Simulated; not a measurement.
Consider the following.

Bi2Se3:
Space group R-3m, hexagonal axes (No. 166); a = b = 4.1036 Å, c = 27.9373 Å, α = β = 90.00°, γ = 120.00°

| atom | site | symmetry | x | y | z |
|---|---|---|---|---|---|
| Bi | 6c | 3m | 0.0000 | 0.0000 | 0.4013 |
| Se | 3a | -3m | 0.0000 | 0.0000 | 0.0000 |
| Se | 6c | 3m | 0.0000 | 0.0000 | 0.2094 |
(The calculation used a cell of 5 atoms; values per cell refer to that cell.)

This is the LDA-relaxed structure.

All from LDA in a plane-wave PAW code, unless another level is named. Estimate the electronic character.

no gap, with almost no states at the Fermi level (zero-gap or semimetallic).

And the formation energy from the elements (no fitted shifts)?

-0.37 eV/atom.

The cell was relaxed with LDA under the symmetry of its start. A crystal of weakly bound layers computed without a dispersion correction: the cell and the soft elastic constants depend strongly on that. The measured gap is 0.30 eV (temperature not stated; as given in Sudong Park, Byungki Ryu, Journal of the Korean Physical Society (2016), arXiv:1610.06451), which this level misses. The references are the lowest solids computed at this level, not always the standard phases. Spin–orbit coupling is left out wherever it is not named.

Potentials: the earlier of the program's two PAW sets. The files were generated under PBE; for other functionals the program regenerates the frozen cores, and for LDA and PBEsol the local potential too.
